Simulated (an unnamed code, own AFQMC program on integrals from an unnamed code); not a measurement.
**AlPH (doublet): AFQMC on the coupled-cluster ladder at angle P2–Al1–H3 = 84.5°, cc-pVDZ**

Aim: compute AlPH (doublet) with auxiliary-field quantum Monte Carlo on the same integrals as coupled cluster, and set the energies side by side.

Computed with the unnamed code, Gaussian basis, and an in-house AFQMC program on its integrals; all values are calculated. Level: cc-pVDZ, frozen cores.

The runs, in order: PBE (unrestricted); r2SCAN (unrestricted); PBE0 (unrestricted); B3LYP (unrestricted); wB97M-V (unrestricted); B2PLYP (unrestricted); CCSD(T) on ROHF; CCSDT(Q) on ROHF; Phaseless AFQMC, single-determinant trial on ROHF; CCSD(T) on UHF; CCSDT(Q) on UHF; Phaseless AFQMC, CISD trial on UHF; Phaseless AFQMC, single-determinant trial on UHF.

6 further runs of the same task are left out: 6 that didn't finish. Runs told in other sessions of the task aren't counted.

## Step 1: The geometry

The geometry derives from a PBE0/def2-TZVP stationary point (not a proven minimum). One angle is set to the value named; bond lengths are kept.

3 atoms, charge 0, spin multiplicity 2.

Atoms are counted from 1 here; the program's logs count them from 0.

Bond lengths: Al1–P2 2.144 Å, Al1–H3 1.581 Å. Angles: P2–Al1–H3 84.5°.

## Step 2: PBE (unrestricted)

Input file in.yaml:

```yaml
crystal:
  periodic: [false, false, false]
  atoms:
    - {symbol: Al, position_ang: [-0.853764, 0.000000, 0.739152]}
    - {symbol: P, position_ang: [0.733412, 0.000000, -0.702537]}
    - {symbol: H, position_ang: [0.316817, 0.000000, 1.802433]}
basis:
  gaussian: {orbitals: cc-pVDZ}
magnetization: {spin_polarized: true, initial_magnetization: 1}
hamiltonian: {xc: {name: PBE}}
output: {orbitals: {seedname: orbitals}}
```

Started as:

```bash
> dft run in.yaml --threads 1 --pin off --events-out ev --progress --plain --max-ram 1382MiB
```

The program printed:

```text
Functional definition: PBE
  name "PBE"
  cite "Perdew, Burke & Ernzerhof, Phys. Rev. Lett. 77, 3865 (1996) doi:10.1103/PhysRevLett.77.3865"
  parent pbe
  parameter kappa = 0.804
  parameter beta = 0.06672455060314922
  exchange = pbe_x(kappa = kappa, mu = beta*pi^2/3)
  correlation = pbe_c(beta = beta)
416 factors; integrals over basis functions are off by at most 1.1e-3 eV
mean field evaluation 1: about -15887.2225 eV, gradient 1.7e1 eV
mean field evaluation 2: about -15850.6991 eV, gradient 5.5e1 eV
mean field evaluation 4: about -15889.6538 eV, gradient 1.1e1 eV
mean field evaluation 8: about -15890.7572 eV, gradient 1.2e-1 eV
mean field evaluation 16: about -15890.7569 eV, gradient 5.5e-4 eV
mean field evaluation 32: about -15890.5952 eV, gradient 5.6e-2 eV
mean field evaluation 64: about -15888.1307 eV, gradient 3.5e-4 eV
mean field evaluation 96: about -15889.2525 eV, gradient 3.1e0 eV
mean field evaluation 128: about -15890.4914 eV, gradient 9.1e-2 eV
mean field -15890.75689681 eV, -583.9745448159 hartree, gradient 4.5e-6 eV, S^2 0.764866; 15 other end points of the search recorded, 0 dependent functions left out
reference -15890.75692696 eV, -583.9745459238 hartree; 15, 14 occupied and 26, 27 virtual orbitals, 416 factors
Total energy: -15890.75692696 eV, -583.9745459238 hartree
```

It took 15 s on 1 thread of AMD EPYC, shared host.

From the report: ⟨S²⟩ of the determinant 0.765 (pure doublet: 0.75).

## Step 3: r2SCAN (unrestricted)

Edit in.yaml of step 2 so:

```diff
@@ -9,3 +9,2 @@
 magnetization: {spin_polarized: true, initial_magnetization: 1}
-hamiltonian: {xc: {name: PBE}}
-output: {orbitals: {seedname: orbitals}}
+hamiltonian: {xc: {name: r2SCAN}}
```

Launched as before.

The program printed, cut to the lines that bear on the results:

```text
Functional definition: r2SCAN
  name "r2SCAN"
  cite "Furness, Kaplan, Ning, Perdew & Sun, J. Phys. Chem. Lett. 11, 8208 (2020) doi:10.1021/acs.jpclett.0c02405"
  cite "Furness, Kaplan, Ning, Perdew & Sun, J. Phys. Chem. Lett. 11, 9248 (2020) doi:10.1021/acs.jpclett.0c03077"
  parent r2scan
[...]
416 factors; integrals over basis functions are off by at most 1.1e-3 eV
[...]
mean field -15897.22392341 eV, -584.2122036598 hartree, gradient 8.6e-6 eV, S^2 0.984949; 16 other end points of the search recorded, 0 dependent functions left out
reference -15897.22393507 eV, -584.2122040885 hartree; 15, 14 occupied and 26, 27 virtual orbitals, 416 factors
Total energy: -15897.22393507 eV, -584.2122040885 hartree
```

Wall time 43 s (1 thread of AMD EPYC, shared host).

From the report: ⟨S²⟩ of the determinant 0.985 (pure doublet: 0.75).

## Step 4: PBE0 (unrestricted)

Edit in.yaml of step 3 so:

```diff
@@ -9,2 +9,3 @@
 magnetization: {spin_polarized: true, initial_magnetization: 1}
-hamiltonian: {xc: {name: r2SCAN}}
+hamiltonian: {xc: {name: PBE0}}
+output: {orbitals: {seedname: orbitals}}
```

Launched as before.

The program printed, cut to the lines that bear on the results:

```text
Functional definition: PBE0
  name "PBE0"
  cite "Adamo & Barone, J. Chem. Phys. 110, 6158 (1999) doi:10.1063/1.478522"
  cite "Perdew, Burke & Ernzerhof, Phys. Rev. Lett. 77, 3865 (1996) doi:10.1103/PhysRevLett.77.3865"
  parent pbe
[...]
416 factors; integrals over basis functions are off by at most 1.1e-3 eV
[...]
mean field -15892.01487581 eV, -584.0207746915 hartree, gradient 9.2e-6 eV, S^2 0.985139; 8 other end points of the search recorded, 0 dependent functions left out
reference -15892.01489871 eV, -584.0207755329 hartree; 15, 14 occupied and 26, 27 virtual orbitals, 416 factors
Total energy: -15892.01489871 eV, -584.0207755329 hartree
```

It took 13 s on 1 thread of AMD EPYC, shared host.

From the report: ⟨S²⟩ of the determinant 0.985 (pure doublet: 0.75).

## Step 5: B3LYP (unrestricted)

Edit in.yaml of step 4 so:

```diff
@@ -9,3 +9,2 @@
 magnetization: {spin_polarized: true, initial_magnetization: 1}
-hamiltonian: {xc: {name: PBE0}}
-output: {orbitals: {seedname: orbitals}}
+hamiltonian: {xc: {name: B3LYP}}
```

The command is unchanged.

The program printed, cut to the lines that bear on the results:

```text
Functional definition: B3LYP
  name "B3LYP"
  cite "Stephens, Devlin, Chabalowski & Frisch, J. Phys. Chem. 98, 11623 (1994) doi:10.1021/j100096a001"
  cite "Becke, Phys. Rev. A 38, 3098 (1988) doi:10.1103/PhysRevA.38.3098"
  cite "Lee, Yang & Parr, Phys. Rev. B 37, 785 (1988) doi:10.1103/PhysRevB.37.785"
  cite "Vosko, Wilk & Nusair, Can. J. Phys. 58, 1200 (1980) doi:10.1139/p80-159"
[...]
416 factors; integrals over basis functions are off by at most 1.1e-3 eV
[...]
mean field -15899.75258132 eV, -584.3051301240 hartree, gradient 8.4e-6 eV, S^2 0.792967; 10 other end points of the search recorded, 0 dependent functions left out
reference -15899.75277717 eV, -584.3051373216 hartree; 15, 14 occupied and 26, 27 virtual orbitals, 416 factors
Total energy: -15899.75277717 eV, -584.3051373216 hartree
```

It took 21 s on 1 thread of AMD EPYC, shared host.

From the report: ⟨S²⟩ of the determinant 0.793 (pure doublet: 0.75).

## Step 6: wB97M-V (unrestricted)

Edit in.yaml of step 5 so:

```diff
@@ -9,2 +9,3 @@
 magnetization: {spin_polarized: true, initial_magnetization: 1}
-hamiltonian: {xc: {name: B3LYP}}
+hamiltonian: {xc: {name: wB97M-V}}
+output: {orbitals: {seedname: orbitals}}
```

The command is unchanged.

The program printed, cut to the lines that bear on the results:

```text
Functional definition: wB97M-V
  name "wB97M-V"
  cite "Mardirossian & Head-Gordon, J. Chem. Phys. 144, 214110 (2016) doi:10.1063/1.4952647"
  cite "Becke, J. Chem. Phys. 107, 8554 (1997) doi:10.1063/1.475007"
  cite "Vydrov & Van Voorhis, J. Chem. Phys. 133, 244103 (2010) doi:10.1063/1.3521275"
  # Of w^i u^j: cxij and so on, Table III.
[...]
  gx(w, u) = 1 - cx + cx01*u + cx10*w
  gss(w, u) = css00 + css04*u^4 + css10*w + css20*w^2 + css43*w^4*u^3
  gos(w, u) = cos00 + cos10*w + (cos20 + cos21*u)*w^2 + (cos60 + cos61*u)*w^6
[...]
      + integral(e_c_pw_mod_opposite_spin*gos(b97_w_opposite, b97_u_opposite)) + vv10(b, c)
416 factors; integrals over basis functions are off by at most 1.1e-3 eV
137 factors; integrals over basis functions are off by at most 7.2e-6 eV
[...]
mean field -15897.47920821 eV, -584.2215852034 hartree, gradient 5.6e-6 eV, S^2 0.789107; 4 other end points of the search recorded, 0 dependent functions left out
reference -15897.47924307 eV, -584.2215864845 hartree; 15, 14 occupied and 26, 27 virtual orbitals, 416 factors
Total energy: -15897.47924307 eV, -584.2215864845 hartree
```

It took 30 s on 1 thread of AMD EPYC, shared host.

From the report: ⟨S²⟩ of the determinant 0.789 (pure doublet: 0.75).

## Step 7: B2PLYP (unrestricted)

Edit in.yaml of step 6 so:

```diff
@@ -9,3 +9,3 @@
 magnetization: {spin_polarized: true, initial_magnetization: 1}
-hamiltonian: {xc: {name: wB97M-V}}
-output: {orbitals: {seedname: orbitals}}
+hamiltonian: {xc: {name: B2PLYP}}
+correlation: {electrons: outside_noble_gas}
```

Launched as before.

The program printed, cut to the lines that bear on the results:

```text
Functional definition: B2PLYP
  name "B2PLYP"
  cite "Grimme, J. Chem. Phys. 124, 034108 (2006) doi:10.1063/1.2148954"
  cite "Becke, Phys. Rev. A 38, 3098 (1988) doi:10.1103/PhysRevA.38.3098"
  cite "Lee, Yang & Parr, Phys. Rev. B 37, 785 (1988) doi:10.1103/PhysRevB.37.785"
[...]
416 factors; integrals over basis functions are off by at most 1.1e-3 eV
[...]
mean field -15890.42559906 eV, -583.9623698480 hartree, gradient 2.1e-6 eV, S^2 1.526217; 15 other end points of the search recorded, 0 dependent functions left out
10 core orbitals not correlated: weight in the atoms' cores, before any rotation towards them, 1.000 or more for the frozen orbitals, at most 0.000 for the correlated occupied ones
reference -15890.42572659 eV, -583.9623745349 hartree; 5, 4 occupied and 26, 27 virtual orbitals, 416 factors
second order -4.52993110 eV of doubles, -0.00000000 eV of singles
Total energy: -15891.64880799 eV, -584.0073219472 hartree
```

It took 22 s on 1 thread of AMD EPYC, shared host.

From the report: ⟨S²⟩ of the determinant 1.526 (pure doublet: 0.75). The determinant of B2PLYP (⟨S²⟩ 1.53) is far from a pure spin state, so its energy mixes those of several spin states; that is harmless only where they are near-degenerate.

## Step 8: CCSD(T) on ROHF

Edit in.yaml of step 7 so:

```diff
@@ -8,4 +8,3 @@
   gaussian: {orbitals: cc-pVDZ}
-magnetization: {spin_polarized: true, initial_magnetization: 1}
-hamiltonian: {xc: {name: B2PLYP}}
-correlation: {electrons: outside_noble_gas}
+magnetization: {spin_polarized: false, initial_magnetization: 1}
+correlation: {method: ccsd_t, electrons: outside_noble_gas, hamiltonian_folder: ham}
```

The command is unchanged.

The program printed, cut to the lines that bear on the results:

```text
Functional definition: HF
  name "HF"
  cite "Fock, Z. Phys. 61, 126 (1930) doi:10.1007/BF01340294"
  parent pbe
[...]
416 factors; integrals over basis functions are off by at most 1.1e-3 eV
[...]
mean field -15867.66282633 eV, -583.1258533794 hartree, gradient 2.6e-6 eV, S^2 0.750000; 14 other end points of the search recorded, 0 dependent functions left out
[...]
determinant -15867.66282633 eV, -583.1258533794 hartree, with singles and doubles -15872.74062888 eV, -583.3124591812 hartree
determinant -15867.28449630 eV, -583.1119500072 hartree, with singles and doubles -15872.72626062 eV, -583.3119311577 hartree
determinant -15865.75584113 eV, -583.0557729661 hartree, with singles and doubles -15870.62924429 eV, -583.2348672289 hartree
determinant -15864.40996543 eV, -583.0063129463 hartree, with singles and doubles -15870.06294551 eV, -583.2140561323 hartree
determinant -15867.66282633 eV, -583.1258533794 hartree, with singles and doubles -15872.82245237 eV, -583.3154661392 hartree
determinant -15867.28449630 eV, -583.1119500072 hartree, with singles and doubles -15872.75835325 eV, -583.3131105397 hartree
[...]
unrestricted determinant -15868.54521458 eV, -583.1582805495 hartree, S^2 1.6733
10 core orbitals not correlated: weight in the atoms' cores, before any rotation towards them, 1.000 or more for the frozen orbitals, at most 0.000 for the correlated occupied ones
reference -15867.66282633 eV, -583.1258533794 hartree; 5, 4 occupied and 26, 27 virtual orbitals, 416 factors
second order -3.89511823 eV of doubles, -0.03117073 eV of singles
cycle   1  -5.15962506 eV  change    9.8e-7 eV  update   3.0e-6
perturbative correction -0.28899654 eV, -0.0106204271 hartree
Total energy: -15873.11144793 eV, -583.3260865301 hartree
```

It took 24 s on 1 thread of AMD EPYC, shared host.

From the report: correlation -5.4486 eV; T1 0.135; largest double amplitude 0.13.

This run also writes the integrals to the folder ham.

## Step 9: CCSDT(Q) on ROHF

Edit in.yaml of step 8 so:

```diff
@@ -9,2 +9,2 @@
 magnetization: {spin_polarized: false, initial_magnetization: 1}
-correlation: {method: ccsd_t, electrons: outside_noble_gas, hamiltonian_folder: ham}
+correlation: {method: ccsdt_q, electrons: outside_noble_gas}
```

Same command.

The program printed, cut to the lines that bear on the results:

```text
Functional definition: HF
  name "HF"
  cite "Fock, Z. Phys. 61, 126 (1930) doi:10.1007/BF01340294"
  parent pbe
[...]
779 factors; integrals over basis functions are off by at most 1.7e-7 eV
[...]
mean field -15867.66289931 eV, -583.1258560614 hartree, gradient 2.5e-6 eV, S^2 0.750000; 14 other end points of the search recorded, 0 dependent functions left out
[...]
determinant -15867.66289931 eV, -583.1258560614 hartree, with singles and doubles -15872.74070210 eV, -583.3124618720 hartree
determinant -15867.28455760 eV, -583.1119522599 hartree, with singles and doubles -15872.72633248 eV, -583.3119337984 hartree
determinant -15865.75590644 eV, -583.0557753660 hartree, with singles and doubles -15870.62932579 eV, -583.2348702237 hartree
determinant -15864.41003399 eV, -583.0063154659 hartree, with singles and doubles -15870.06299206 eV, -583.2140578432 hartree
determinant -15867.66289931 eV, -583.1258560614 hartree, with singles and doubles -15872.82252409 eV, -583.3154687746 hartree
determinant -15867.28455760 eV, -583.1119522599 hartree, with singles and doubles -15872.75842547 eV, -583.3131131939 hartree
[...]
unrestricted determinant -15868.54528602 eV, -583.1582831748 hartree, S^2 1.6733
10 core orbitals not correlated: weight in the atoms' cores, before any rotation towards them, 1.000 or more for the frozen orbitals, at most 0.000 for the correlated occupied ones
reference -15867.66289931 eV, -583.1258560614 hartree; 5, 4 occupied and 26, 27 virtual orbitals, 779 factors
second order -3.89514962 eV of doubles, -0.03117053 eV of singles
cycle   1  -4.53034456 eV  change   -6.0e-1 eV  update   1.1e-1
[...]
cycle  35  -5.52695360 eV  change   -1.7e-7 eV  update   1.2e-7
perturbative correction -0.04744452 eV, -0.0017435539 hartree
Total energy: -15873.23729743 eV, -583.3307114139 hartree
```

Run time: 62 s. Hardware: 1 thread of AMD EPYC, shared host; peak memory 0.28 GiB.

From the report: correlation -5.5744 eV; T1 0.160; largest double amplitude 0.19.

## Step 10: Phaseless AFQMC, single-determinant trial on ROHF (settings varied)

It reads the integrals that the CCSD(T) run on this determinant wrote.

Started as:

```bash
> afqmc ham --method phaseless --trial hf --walkers 160 --populations 1 --least-time 40 --time-step 0.02 --steps-per-block 10 --equilibration-blocks 50 --max-blocks 12 --target-error 0.00072 --factor-cut 0.0001 --start determinant --seed 1887 --taylor-order 6
```

The program printed:

```text
orbitals 31  electrons 5 4  factors 189 of 416
reference energy -583.12585338 Eh
CCSD correlation -0.18961099 Eh in 21 cycles, weight of the determinant in the CISD state 0.6274
energy of the start -583.125853 Eh
 block  time / (1/Eh)  mean weight  energy / Eh
     1     0.200  1.0025  -583.173902
     2     0.400  1.0071  -583.204677
     3     0.600  1.0077  -583.231992
     4     0.800  1.0050  -583.250650
     5     1.000  1.0104  -583.259560
     6     1.200  1.0069  -583.270747
     7     1.400  1.0111  -583.274889
     8     1.600  1.0060  -583.291848
     9     1.800  1.0042  -583.284681
    10     2.000  1.0008  -583.306374
    11     2.200  1.0035  -583.304781
    12     2.400  1.0037  -583.307875
    13     2.600  1.0031  -583.309672
    14     2.800  0.9982  -583.317239
    15     3.000  1.0025  -583.307371
    16     3.200  0.9995  -583.310338
    17     3.400  0.9956  -583.296486
    18     3.600  1.0033  -583.314313
    19     3.800  0.9973  -583.323941
    20     4.000  0.9979  -583.302742
    21     4.200  1.0003  -583.313749
    22     4.400  1.0001  -583.305594
    23     4.600  1.0003  -583.296152
    24     4.800  0.9936  -583.308211
    25     5.000  0.9947  -583.310473
    26     5.200  0.9992  -583.304449
    27     5.400  1.0052  -583.310041
    28     5.600  1.0027  -583.315289
    29     5.800  0.9993  -583.322459
    30     6.000  1.0003  -583.333372
    31     6.200  1.0049  -583.328258
    32     6.400  0.9997  -583.332561
    33     6.600  1.0010  -583.338494
    34     6.800  0.9984  -583.335242
    35     7.000  1.0004  -583.336539
    36     7.200  1.0010  -583.314957
    37     7.400  0.9952  -583.312086
    38     7.600  1.0007  -583.323830
    39     7.800  1.0024  -583.315598
    40     8.000  0.9939  -583.337532
    41     8.200  0.9976  -583.333030
    42     8.400  1.0013  -583.338069
    43     8.600  0.9993  -583.327663
    44     8.800  1.0003  -583.312753
    45     9.000  0.9976  -583.321200
    46     9.200  1.0014  -583.330226
    47     9.400  0.9992  -583.328495
    48     9.600  0.9966  -583.326731
    49     9.800  0.9960  -583.332378
    50    10.000  1.0028  -583.317114
    51    10.200  1.0028  -583.316214
    52    10.400  0.9998  -583.322811
    53    10.600  0.9992  -583.352037
    54    10.800  1.0020  -583.334717
    55    11.000  1.0005  -583.346634
    56    11.200  0.9973  -583.359218
    57    11.400  1.0031  -583.354790
    58    11.600  1.0050  -583.336375
    59    11.800  1.0010  -583.340626
    60    12.000  0.9977  -583.345801
    61    12.200  0.9950  -583.341014
    62    12.400  1.0011  -583.352634
no energy: too few blocks
```

No energy. The run doesn't count as converged.

## Step 11: CCSD(T) on UHF

Edit in.yaml of step 9 so:

```diff
@@ -8,3 +8,3 @@
   gaussian: {orbitals: cc-pVDZ}
-magnetization: {spin_polarized: false, initial_magnetization: 1}
-correlation: {method: ccsdt_q, electrons: outside_noble_gas}
+magnetization: {spin_polarized: true, initial_magnetization: 1}
+correlation: {method: ccsd_t, electrons: outside_noble_gas, hamiltonian_folder: ham}
```

Started as:

```bash
> dft run in.yaml --threads 1 --pin off --events-out ev --progress --plain --max-ram 1382MiB
```

The program printed, cut to the lines that bear on the results:

```text
Functional definition: HF
  name "HF"
  cite "Fock, Z. Phys. 61, 126 (1930) doi:10.1007/BF01340294"
  parent pbe
[...]
416 factors; integrals over basis functions are off by at most 1.1e-3 eV
[...]
mean field -15868.54521458 eV, -583.1582805495 hartree, gradient 1.6e-6 eV, S^2 1.673295; 23 other end points of the search recorded, 0 dependent functions left out
determinant -15868.54521458 eV, -583.1582805495 hartree, with singles and doubles -15872.82016988 eV, -583.3153822591 hartree
determinant -15868.24889333 eV, -583.1473909445 hartree, with singles and doubles -15872.70765941 eV, -583.3112475758 hartree
determinant -15868.18381239 eV, -583.1449992639 hartree, with singles and doubles -15872.57495656 eV, -583.3063708358 hartree
determinant -15868.02160993 eV, -583.1390384337 hartree, with singles and doubles -15872.78462986 eV, -583.3140761875 hartree
[...]
determinant -15868.18381239 eV, -583.1449992639 hartree, with singles and doubles -15872.62443601 eV, -583.3081891721 hartree
determinant -15868.02160993 eV, -583.1390384337 hartree, with singles and doubles -15872.82032620 eV, -583.3153880039 hartree
determinant -15867.76468607 eV, -583.1295966558 hartree, with singles and doubles -15872.69495393 eV, -583.3107806577 hartree
determinant -15867.41288737 eV, -583.1166682920 hartree, with singles and doubles -15872.80478788 eV, -583.3148169811 hartree
10 core orbitals not correlated: weight in the atoms' cores, before any rotation towards them, 1.000 or more for the frozen orbitals, at most 0.000 for the correlated occupied ones
reference -15867.41288737 eV, -583.1166682920 hartree; 5, 4 occupied and 26, 27 virtual orbitals, 416 factors
second order -4.47959000 eV of doubles, -0.00000000 eV of singles
cycle   1  -5.39189893 eV  change    1.6e-6 eV  update   3.1e-6
perturbative correction -0.32732864 eV, -0.0120291056 hartree
Total energy: -15873.13211493 eV, -583.3268460284 hartree
```

It took 31 s on 1 thread of AMD EPYC, shared host.

From the report: ⟨S²⟩ of the determinant 0.884 (pure doublet: 0.75); correlation -5.7192 eV; T1 0.057; largest double amplitude 0.15.

This run also writes the integrals to the folder ham.

(Continued in part 2 of 2.)
